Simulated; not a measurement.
# Si₂ (singlet): the correlation ladder at distance Si1–Si2 = 4.167 Å, 6-31G, part 2 of 3

Gaussian basis; 6-31G, core rule «outside noble gas», up to 10 orbitals frozen. Earlier steps stand in the parts before.

### 11 CCSDTQ on UHF

Contents of in.yaml:

```yaml
crystal:
  periodic: [false, false, false]
  atoms:
    - {symbol: Si, position_ang: [0.000000, 0.000000, 0.000000]}
    - {symbol: Si, position_ang: [0.000000, 0.000000, 4.167000]}
basis:
  gaussian: {orbitals: 6-31G}
magnetization: {spin_polarized: true, initial_magnetization: 0}
correlation: {method: ccsdtq, electrons: outside_noble_gas}
```

Run with:

```
dft run in.yaml --threads 1 --pin off --events-out ev --progress --plain --max-ram 2393MiB
```

Standard output:

```text
Functional definition: HF
  name "HF"
  cite "Fock, Z. Phys. 61, 126 (1930) doi:10.1007/BF01340294"
  parent pbe
  exchange = exact_x
  correlation = 0
485 factors; integrals over basis functions are off by at most 5.7e-8 eV
mean field evaluation 1: about -15714.0504 eV, gradient 2.0e0 eV
mean field evaluation 2: about -15714.0505 eV, gradient 2.0e0 eV
mean field evaluation 4: about -15714.1330 eV, gradient 1.4e-1 eV
mean field evaluation 8: about -15714.1335 eV, gradient 3.7e-3 eV
mean field evaluation 16: about -15714.1333 eV, gradient 9.0e-7 eV
mean field evaluation 32: about -15718.8779 eV, gradient 6.8e-1 eV
mean field evaluation 64: about -15717.8316 eV, gradient 4.8e-2 eV
mean field evaluation 96: about -15714.6383 eV, gradient 5.7e-6 eV
mean field evaluation 128: about -15714.1333 eV, gradient 5.8e-5 eV
mean field evaluation 160: about -15717.6757 eV, gradient 6.9e-1 eV
mean field evaluation 192: about -15717.8183 eV, gradient 5.5e-2 eV
mean field evaluation 224: about -15717.7937 eV, gradient 1.5e-1 eV
mean field evaluation 256: about -15717.8232 eV, gradient 6.9e-3 eV
mean field evaluation 288: about -15718.8820 eV, gradient 9.1e-3 eV
mean field evaluation 320: about -15718.8825 eV, gradient 1.0e-4 eV
mean field evaluation 352: about -15718.8353 eV, gradient 1.7e-6 eV
mean field evaluation 384: about -15718.8497 eV, gradient 7.6e-1 eV
mean field evaluation 416: about -15715.1842 eV, gradient 1.7e-1 eV
mean field evaluation 448: about -15718.8825 eV, gradient 3.3e-3 eV
mean field evaluation 480: about -15718.7255 eV, gradient 2.2e0 eV
mean field evaluation 512: about -15718.7979 eV, gradient 3.4e-4 eV
mean field evaluation 544: about -15717.7998 eV, gradient 8.6e-1 eV
mean field evaluation 576: about -15717.6838 eV, gradient 3.9e-2 eV
mean field evaluation 608: about -15717.8310 eV, gradient 4.8e-4 eV
mean field evaluation 640: about -15717.8075 eV, gradient 7.1e-1 eV
mean field evaluation 672: about -15717.7043 eV, gradient 6.1e-2 eV
mean field evaluation 704: about -15717.6154 eV, gradient 4.7e-2 eV
mean field evaluation 736: about -15714.0108 eV, gradient 4.4e0 eV
mean field evaluation 768: about -15716.7904 eV, gradient 5.0e-3 eV
mean field evaluation 800: about -15716.7398 eV, gradient 9.8e-4 eV
mean field evaluation 832: about -15714.7273 eV, gradient 3.3e0 eV
mean field evaluation 864: about -15715.6118 eV, gradient 1.4e-3 eV
mean field evaluation 896: about -15717.5926 eV, gradient 4.0e-2 eV
mean field evaluation 928: about -15716.0836 eV, gradient 1.4e0 eV
mean field evaluation 960: about -15715.5338 eV, gradient 6.0e-3 eV
mean field evaluation 992: about -15715.3103 eV, gradient 1.3e0 eV
mean field evaluation 1024: about -15715.1784 eV, gradient 4.4e-4 eV
mean field evaluation 1056: about -15714.9127 eV, gradient 8.5e-3 eV
mean field evaluation 1088: about -15714.8758 eV, gradient 1.2e-4 eV
mean field evaluation 1120: about -15717.6740 eV, gradient 6.6e-1 eV
mean field evaluation 1152: about -15716.5293 eV, gradient 1.1e0 eV
mean field evaluation 1184: about -15715.6118 eV, gradient 7.9e-4 eV
mean field evaluation 1216: about -15715.5025 eV, gradient 4.0e-3 eV
mean field evaluation 1248: about -15714.7870 eV, gradient 4.2e-2 eV
mean field evaluation 1280: about -15715.3355 eV, gradient 2.6e0 eV
mean field evaluation 1312: about -15714.6383 eV, gradient 4.1e-4 eV
mean field evaluation 1344: about -15714.9127 eV, gradient 6.0e-4 eV
mean field evaluation 1376: about -15717.6856 eV, gradient 4.7e-2 eV
mean field evaluation 1408: about -15717.5895 eV, gradient 2.0e-4 eV
mean field evaluation 1440: about -15716.5566 eV, gradient 1.1e-1 eV
mean field evaluation 1472: about -15716.1382 eV, gradient 5.5e-4 eV
mean field evaluation 1504: about -15716.5723 eV, gradient 1.2e-1 eV
mean field evaluation 1536: about -15715.5338 eV, gradient 4.8e-3 eV
mean field evaluation 1568: about -15715.1784 eV, gradient 2.0e-3 eV
mean field evaluation 1600: about -15715.2969 eV, gradient 3.8e-1 eV
mean field evaluation 1632: about -15715.0535 eV, gradient 6.1e-4 eV
mean field evaluation 1664: about -15715.8270 eV, gradient 2.3e-1 eV
mean field evaluation 1696: about -15716.6135 eV, gradient 1.2e0 eV
mean field evaluation 1728: about -15717.5895 eV, gradient 1.6e-4 eV
mean field evaluation 1760: about -15717.5884 eV, gradient 4.9e-1 eV
mean field evaluation 1792: about -15716.5021 eV, gradient 1.2e0 eV
mean field evaluation 1824: about -15716.1382 eV, gradient 1.8e-3 eV
mean field evaluation 1856: about -15716.5702 eV, gradient 3.4e-2 eV
mean field evaluation 1888: about -15716.0636 eV, gradient 1.9e0 eV
mean field evaluation 1920: about -15715.7023 eV, gradient 5.4e-4 eV
mean field evaluation 1952: about -15715.3467 eV, gradient 1.1e-1 eV
mean field evaluation 1984: about -15715.3449 eV, gradient 7.2e-4 eV
mean field evaluation 2016: about -15716.6863 eV, gradient 2.7e-1 eV
mean field evaluation 2048: about -15714.1283 eV, gradient 3.8e-1 eV
mean field evaluation 2080: about -15718.8351 eV, gradient 1.4e0 eV
mean field evaluation 2112: about -15718.8549 eV, gradient 1.7e-2 eV
mean field evaluation 2144: about -15717.8310 eV, gradient 1.6e-3 eV
mean field evaluation 2176: about -15717.8308 eV, gradient 5.4e-2 eV
mean field evaluation 2208: about -15717.8223 eV, gradient 9.6e-4 eV
mean field evaluation 2240: about -15717.8051 eV, gradient 7.4e-1 eV
mean field evaluation 2272: about -15717.8222 eV, gradient 7.5e-2 eV
mean field evaluation 2304: about -15717.6137 eV, gradient 8.0e-2 eV
mean field evaluation 2336: about -15716.7904 eV, gradient 4.4e-3 eV
mean field evaluation 2368: about -15716.5566 eV, gradient 3.9e-3 eV
mean field evaluation 2400: about -15718.7979 eV, gradient 1.8e-2 eV
mean field evaluation 2432: about -15718.8524 eV, gradient 2.7e-4 eV
mean field evaluation 2464: about -15717.8082 eV, gradient 7.3e-1 eV
mean field evaluation 2496: about -15717.8223 eV, gradient 1.2e-3 eV
mean field evaluation 2528: about -15717.7840 eV, gradient 7.8e-1 eV
mean field evaluation 2560: about -15717.8224 eV, gradient 1.4e-3 eV
mean field evaluation 2592: about -15717.6158 eV, gradient 2.3e-4 eV
mean field evaluation 2624: about -15717.5859 eV, gradient 2.9e-1 eV
mean field evaluation 2656: about -15717.6158 eV, gradient 5.6e-4 eV
mean field evaluation 2688: about -15716.7398 eV, gradient 1.1e-3 eV
mean field evaluation 2720: about -15715.8516 eV, gradient 2.4e-3 eV
mean field evaluation 2752: about -15716.7664 eV, gradient 1.7e-4 eV
mean field evaluation 2784: about -15716.9471 eV, gradient 5.4e-4 eV
mean field evaluation 2816: about -15715.5025 eV, gradient 2.2e-4 eV
mean field -15718.88245422 eV, -577.6582755514 hartree, gradient 4.0e-10 eV, S^2 1.998069; 54 other end points of the search recorded, 0 dependent functions left out
determinant -15718.88245422 eV, -577.6582755514 hartree, with singles and doubles -15720.19361933 eV, -577.7064599805 hartree
determinant -15718.87915511 eV, -577.6581543114 hartree, with singles and doubles -15720.20058945 eV, -577.7067161278 hartree
determinant -15718.85244593 eV, -577.6571727670 hartree, with singles and doubles -15720.18758570 eV, -577.7062382485 hartree
determinant -15718.83526143 eV, -577.6565412485 hartree, with singles and doubles -15720.17019330 eV, -577.7055990897 hartree
determinant -15718.79793195 eV, -577.6551694153 hartree, with singles and doubles -15720.09911622 eV, -577.7029870553 hartree
determinant -15717.83367495 eV, -577.6197336241 hartree, with singles and doubles -15719.88463297 eV, -577.6951049411 hartree
determinant -15717.83095527 eV, -577.6196336775 hartree, with singles and doubles -15719.88140762 eV, -577.6949864117 hartree
determinant -15717.82236860 eV, -577.6193181234 hartree, with singles and doubles -15719.80591703 eV, -577.6922121836 hartree
determinant -15717.82228531 eV, -577.6193150627 hartree, with singles and doubles -15719.84589675 eV, -577.6936814113 hartree
determinant -15717.81744416 eV, -577.6191371535 hartree, with singles and doubles -15719.87775815 eV, -577.6948522962 hartree
determinant -15717.80411504 eV, -577.6186473175 hartree, with singles and doubles -15719.78440580 eV, -577.6914216606 hartree
determinant -15717.78862467 eV, -577.6180780568 hartree, with singles and doubles -15719.81996565 eV, -577.6927284610 hartree
determinant -15717.70491413 eV, -577.6150017513 hartree, with singles and doubles -15719.80434568 eV, -577.6921544377 hartree
determinant -15717.68389604 eV, -577.6142293505 hartree, with singles and doubles -15719.75292331 eV, -577.6902647004 hartree
determinant -15717.61576320 eV, -577.6117255149 hartree, with singles and doubles -15719.78006218 eV, -577.6912620354 hartree
determinant -15717.58948722 eV, -577.6107598907 hartree, with singles and doubles -15719.82854939 eV, -577.6930439077 hartree
determinant -15716.94711863 eV, -577.5871532803 hartree, with singles and doubles -15719.58900972 eV, -577.6842409872 hartree
determinant -15716.90290675 eV, -577.5855285235 hartree, with singles and doubles -15718.91617423 eV, -577.6595147389 hartree
determinant -15716.86749165 eV, -577.5842270428 hartree, with singles and doubles -15719.67976706 eV, -577.6875762577 hartree
determinant -15716.79038031 eV, -577.5813932531 hartree, with singles and doubles -15718.83311140 eV, -577.6564622360 hartree
determinant -15716.78158706 eV, -577.5810701071 hartree, with singles and doubles -15718.81316248 eV, -577.6557291271 hartree
determinant -15716.76643878 eV, -577.5805134184 hartree, with singles and doubles -15719.29350774 eV, -577.6733814895 hartree
determinant -15716.73975019 eV, -577.5795326308 hartree, with singles and doubles -15718.80747913 eV, -577.6555202676 hartree
determinant -15716.62497859 eV, -577.5753148520 hartree, with singles and doubles -15718.81175315 eV, -577.6556773351 hartree
determinant -15716.56897195 eV, -577.5732566461 hartree, with singles and doubles -15719.13560633 eV, -577.6675787198 hartree
determinant -15716.55663671 eV, -577.5728033343 hartree, with singles and doubles -15718.67572429 eV, -577.6506783667 hartree
determinant -15716.13822156 eV, -577.5574268611 hartree, with singles and doubles -15718.95278256 eV, -577.6608600702 hartree
determinant -15715.92576550 eV, -577.5496192450 hartree, with singles and doubles -15718.77691698 eV, -577.6543971293 hartree
determinant -15715.85161209 eV, -577.5468941574 hartree, with singles and doubles -15717.94589251 eV, -577.6238575435 hartree
determinant -15715.70232100 eV, -577.5414078112 hartree, with singles and doubles -15718.40574538 eV, -577.6407568248 hartree
determinant -15715.61176586 eV, -577.5380799710 hartree, with singles and doubles -15717.82948421 eV, -577.6195796173 hartree
determinant -15715.53375611 eV, -577.5352131658 hartree, with singles and doubles -15718.39951355 eV, -577.6405278092 hartree
determinant -15715.50250837 eV, -577.5340648323 hartree, with singles and doubles -15717.83186986 eV, -577.6196672881 hartree
determinant -15714.63827094 eV, -577.5023046926 hartree, with singles and doubles -15719.13897628 eV, -577.6677025631 hartree
determinant -15718.88245422 eV, -577.6582755514 hartree, with singles and doubles -15720.19545959 eV, -577.7065276088 hartree
determinant -15718.87915511 eV, -577.6581543114 hartree, with singles and doubles -15720.20433182 eV, -577.7068536574 hartree
determinant -15718.85244593 eV, -577.6571727670 hartree, with singles and doubles -15720.20371909 eV, -577.7068311398 hartree
determinant -15718.83526143 eV, -577.6565412485 hartree, with singles and doubles -15720.18828277 eV, -577.7062638656 hartree
determinant -15718.79793195 eV, -577.6551694153 hartree, with singles and doubles -15720.10093161 eV, -577.7030537696 hartree
determinant -15717.83367495 eV, -577.6197336241 hartree, with singles and doubles -15719.92313353 eV, -577.6965198108 hartree
determinant -15717.83095527 eV, -577.6196336775 hartree, with singles and doubles -15720.01460107 eV, -577.6998811809 hartree
determinant -15717.82236860 eV, -577.6193181234 hartree, with singles and doubles -15720.13056971 eV, -577.7041429497 hartree
determinant -15717.82228531 eV, -577.6193150627 hartree, with singles and doubles -15720.01680912 eV, -577.6999623252 hartree
determinant -15717.81744416 eV, -577.6191371535 hartree, with singles and doubles -15720.00064878 eV, -577.6993684434 hartree
determinant -15717.80411504 eV, -577.6186473175 hartree, with singles and doubles -15720.13305564 eV, -577.7042343059 hartree
determinant -15717.78862467 eV, -577.6180780568 hartree, with singles and doubles -15719.98703292 eV, -577.6988680700 hartree
determinant -15717.70491413 eV, -577.6150017513 hartree, with singles and doubles -15719.92281011 eV, -577.6965079250 hartree
determinant -15717.68389604 eV, -577.6142293505 hartree, with singles and doubles -15719.91466984 eV, -577.6962087758 hartree
determinant -15717.61576320 eV, -577.6117255149 hartree, with singles and doubles -15720.09941631 eV, -577.7029980832 hartree
determinant -15717.58948722 eV, -577.6107598907 hartree, with singles and doubles -15720.09692998 eV, -577.7029067123 hartree
determinant -15716.86749165 eV, -577.5842270428 hartree, with no singles and doubles
10 core orbitals not correlated: weight in the atoms' cores, before any rotation towards them, 1.000 or more for the frozen orbitals, at most 0.000 for the correlated occupied ones
[... 1 line left out ...]
second order -0.82403735 eV of doubles, -0.00000000 eV of singles
[... 344 lines left out ...]
the amplitudes didn't converge, or were refused; trying again from the screening CCSD amplitudes
[... 352 lines left out ...]
Error: not converged in 300 cycles: update norm 1.152e-5, energy change 7.632e-7 eV, smallest ratio of the change in the update to the step in singles and doubles: 1.1e-3
```

Run time: 5.5 min. Hardware: 1 thread of Arm Neoverse V1, shared host.

The run did not converge; it gives no energy for the table.

(Part 2 of 3 ends here.)
